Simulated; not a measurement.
Results of BLYP (PAW) for chalcopyrite CuGaS₂.

Run with plane-wave cutoff 520 eV, 10×10×10 k mesh, Fermi–Dirac smearing 0.01 eV, no spin polarisation, scalar-relativistic PAW data made under PBE.

Cell (measured lattice):

```
CELL_PARAMETERS angstrom
     -2.67560     2.67560     5.23900
      2.67560    -2.67560     5.23900
      2.67560     2.67560    -5.23900
ATOMIC_POSITIONS crystal
  Ga 0.50000 0.50000 0.00000
  Ga 0.25000 0.75000 0.50000
  Cu 0.00000 0.00000 0.00000
  Cu 0.75000 0.25000 0.50000
  S  0.87500 0.87867 0.50367
  S  0.12133 0.62500 0.99633
  S  0.37500 0.37133 0.49633
  S  0.62867 0.12500 0.00367
```

Q: Predict the band gap.

A: 
* **band gap**: 0.72 eV (direct)

Measured, for comparison: band gap 2.5 eV (temperature not stated, no zero-point or thermal correction, direct or pseudo-direct at Γ; as tabulated in Ghosh et al. (2024), arXiv:2401.16805).

Note: cell and atoms aren't relaxed at this level (largest force component 0.12 eV/Å, pressure 6.3 GPa).

Spin–orbit coupling is not included.

Static lattice: no zero-point or thermal effects.

The result took about 90 core-seconds (a rough figure).
